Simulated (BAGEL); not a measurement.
**C2H5F (SMILES CCF): HF/def2-SVP**

We compute a single-point energy of C2H5F. 

The calculation is run with BAGEL 1.2.2.

**The experiment to reproduce.**

From NIST CCCBDB, for the gas: dipole moment 1.96 D.

The runs below are set against these values where they give the same quantity.

## (1) The molecule

C2H5F: 8 atoms, total charge 0, spin state singlet. As SMILES, `CCF`. Geometry: relaxed at PBE0-D4/def2-TZVP.

Bond lengths: C1–C2 1.504 Å, C2–F3 1.386 Å, C1–H4 1.093 Å, C1–H5 1.092 Å, C1–H6 1.091 Å, C2–H7 1.094 Å, C2–H8 1.094 Å. Some angles: C1–C2–F3 110.1°, C1–C2–H7 111.6°, C1–C2–H8 111.6°, F3–C2–H7 107.4°, F3–C2–H8 107.4°, C2–C1–H4 109.9°, C2–C1–H5 110.8°, C2–C1–H6 110.8°, H7–C2–H8 108.6°, H4–C1–H5 108.4°.

## (2) A single-point energy at HF/def2-SVP

job.json reads:

```json
{ "bagel" : [

{
  "title" : "molecule",
  "basis" : "svp",
  "df_basis" : "qzvpp-jkfit",
  "geometry" : [
    { "atom" : "C", "xyz" : [ -0.81579477,  1.07128574, -0.50002153 ] },
    { "atom" : "C", "xyz" : [  0.71507237, -1.13213492,  0.43558187 ] },
    { "atom" : "F", "xyz" : [  3.14318146, -0.35224495,  1.03273533 ] },
    { "atom" : "H", "xyz" : [ -2.72857555,  0.44862098, -0.96867361 ] },
    { "atom" : "H", "xyz" : [  0.03514891,  1.88689154, -2.19283820 ] },
    { "atom" : "H", "xyz" : [ -0.94542998,  2.53790219,  0.94448512 ] },
    { "atom" : "H", "xyz" : [  0.87683292, -2.61065664, -1.00117690 ] },
    { "atom" : "H", "xyz" : [ -0.10639158, -1.95775627,  2.14446121 ] }
  ]
},
{ "title" : "hf", "df" : "false" },
{ "title" : "print", "file" : "orbitals.molden", "orbitals" : "true" }

]}
```

Launch:

```sh
$ BAGEL_NUM_THREADS=1 BAGEL job.json > job.out
```

What it wrote:

```text
* using 1 threads per process

  ===============================================================
  ===============================================================

  *** Geometry ***

  { "atom" : "C", "xyz" : [     -0.815795,      1.071286,     -0.500022 ] },
  { "atom" : "C", "xyz" : [      0.715072,     -1.132135,      0.435582 ] },
  { "atom" : "F", "xyz" : [      3.143181,     -0.352245,      1.032735 ] },
  { "atom" : "H", "xyz" : [     -2.728576,      0.448621,     -0.968674 ] },
  { "atom" : "H", "xyz" : [      0.035149,      1.886892,     -2.192838 ] },
  { "atom" : "H", "xyz" : [     -0.945430,      2.537902,      0.944485 ] },
  { "atom" : "H", "xyz" : [      0.876833,     -2.610657,     -1.001177 ] },
  { "atom" : "H", "xyz" : [     -0.106392,     -1.957756,      2.144461 ] },

  Number of auxiliary basis functions:      317

  Since a DF basis is specified, we compute 2- and 3-index integrals:
    o Being stored without compression. Storage requirement is 0.011 GB

  Number of basis functions:       67
  Number of electrons      :       26

    * METHOD: MOLECULE                             0.09

  *** RHF ***

  === Nuclear Repulsion ===
    79.4159691696

      * DIIS with orbital gradients will be used.

  === RHF iteration (svp) ===
      0       -168.78092363          0.04603988           0.17
      1       -176.64768388          0.06553026           0.17
      2       -177.67580688          0.03071094           0.17
      3       -177.92417398          0.00846974           0.17
      4       -177.94251707          0.00199035           0.17
      5       -177.94392949          0.00028062           0.17
      6       -177.94397727          0.00006350           0.16
      7       -177.94398000          0.00001311           0.16
      8       -177.94398015          0.00000349           0.16
      9       -177.94398016          0.00000112           0.16
     10       -177.94398016          0.00000025           0.15
     11       -177.94398016          0.00000008           0.15
     12       -177.94398016          0.00000002           0.15
     13       -177.94398016          0.00000001           0.14
    * SCF iteration converged.

    * Permanent dipole moment:
           (    0.803450,     0.185626,     0.212617) a.u.

    * METHOD: HF                                   2.34

    * METHOD: PRINT                                0.01

  ===============================================================
```

Run time: 2.6 s. Hardware: 1 thread of Arm Neoverse V1, shared host.

## (3) What came out

Level: HF/def2-SVP.

| quantity | value |
| --- | --- |
| total energy | -177.94398 Eh |
| dipole moment | 2.16 D |
| HOMO energy | -13.46 eV |
| LUMO energy | 4.87 eV |
| HOMO–LUMO gap | 18.33 eV |

Experiment gives 1.96 D for the dipole moment (NIST CCCBDB), so the computed value is 0.20 D (10 %) too high.
